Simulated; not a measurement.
Rock-salt AgBr, treated with r²SCAN (plane waves, PAW).

Run with plane-wave cutoff 560 eV, 10×10×10 k mesh, Fermi–Dirac smearing 0.01 eV, no spin polarisation, scalar-relativistic PAW data made under PBE.

Energies at three volumes about the minimum:

| V (Å³/atom) | E − E_lowest (meV/atom) |
|---|---|
| 23.713 | 1.42 |
| 24.197 | 0.00 |
| 24.681 | 1.33 |

### Question
Fit a parabola by hand: where is the minimum, what lattice constant follows, and what is the bulk modulus?

### Answer
Slopes: (0.00 − 1.42)/(24.197 − 23.713) = -2.934 and (1.33 − 0.00)/(24.681 − 24.197) = 2.748 meV/Å³. Curvature E″ = 2 × (2.748 − (-2.934))/(24.681 − 23.713) = 11.740 meV/Å⁶. From the middle of the first interval, the slope vanishes at V0 = 23.9550 − (-2.934)/11.740 = 24.205 Å³/atom. B = V0 E″ = 24.205 × 11.740 meV/Å³ × 0.1602 GPa per meV/Å³ = 45.5 GPa. With 8 atoms in the cube, a = (8 × 24.205)^(1/3) = 5.785 Å. The full Birch–Murnaghan fit to all volumes gives V0 = 24.194 Å³/atom and B0 = 45.4 GPa.

Measured, for comparison: bulk modulus 43.8 GPa (195 K, no zero-point or thermal correction; as tabulated in Jochym and Parlinski (2001), arXiv:1301.6254); lattice constant a 5.772 Å (temperature not stated, no zero-point or thermal correction; as tabulated in Jana et al. (2018), arXiv:1803.03840). Computed (rounded) less measured: bulk modulus +4 %. A static lattice is as a rule a little smaller and stiffer than an uncorrected measurement, which narrows the difference in the bulk modulus and would widen misses of the other sign.
